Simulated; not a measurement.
Zinc-blende CuBr was calculated with HSE06 (plane waves, PAW).

Run with plane-wave cutoff 460 eV, 8×8×8 k mesh, Fermi–Dirac smearing 0.01 eV, no spin polarisation, scalar-relativistic PAW data made under PBE.

A third-order Birch–Murnaghan fit to the energies gives V0 = 23.575 Å³/atom, B0 = 40.9 GPa, B′ = 5.2.

```
V (Å³/atom)  P (GPa)
-----------  -------
21.875           [?]
22.388           [?]
22.977          1.12
23.238          0.61
23.566          0.01
24.156         -0.94
24.745           [?]
```

Question: Estimate the withheld pressures from this fit; the answers are the runs' own values.

Answer: 
- 21.875, P (GPa): 3.71
- 22.388, P (GPa): 2.41
- 24.745, P (GPa): -1.75

The formula P = (3/2) B0 (x^(7/3) − x^(5/3)) [1 + (3/4)(B′ − 4)(x^(2/3) − 1)] with x = V0/V meets the computed pressures within 0.01 GPa when these rounded values are put in.

Measured, for comparison: bulk modulus 36.6 GPa (temperature not stated, not corrected to a static lattice; as tabulated in Gopakumar et al. (2017), arXiv:1612.07068); equilibrium volume per atom 22.86 Å³/atom (low temperature, extrapolated to low temperature; as tabulated in arXiv:1206.3780). Computed less measured: bulk modulus +12 %, equilibrium volume per atom +3.1 %.

The result took about 19 core-minutes (a rough figure).

The program is a first-principles code.
